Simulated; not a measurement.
We consider chalcopyrite CuGaS₂, described by PBE+SOC (PAW).

Numerical settings: plane-wave cutoff 520 eV, 10×10×10 k mesh, Fermi–Dirac smearing 0.01 eV, PAW data made under PBE.

Cell (measured lattice):

CuGaS₂ is modelled in the tetragonal space group I-42d (No. 122), the chalcopyrite structure, Pearson symbol tI16. Lattice parameters: a = 5.351 Å, b = 5.351 Å, c = 10.478 Å, α = 90.00°, β = 90.00°, γ = 90.00°. Ga on 4b is coordinated by 4 S at 2.313 Å (tetrahedral). Cu on 4a has 4 S at 2.290 Å (tetrahedral). S on 8d sees 2 Cu at 2.290 Å and 2 Ga at 2.313 Å (tetrahedral). (Neighbours: up to the widest gap in distance over summed covalent radii, below 1.35, at either atom; cation-cation and far metal-metal contacts left out.)
(The calculation used a cell of 8 atoms; values per cell refer to that cell.)

Task: Predict the band gap.

Result: 
band gap: 0.73 eV (direct)

Measured, for comparison: band gap 2.5 eV (temperature not stated, not corrected to a static lattice, direct or pseudo-direct at Γ; as tabulated in Ghosh et al. (2024), arXiv:2401.16805). Computed (rounded) less measured: band gap -1.77 eV.

Note: cell and atoms aren't relaxed at this level (largest force component 0.07 eV/Å, pressure 1.7 GPa).

The computed numbers hold no vibrational or temperature effects.
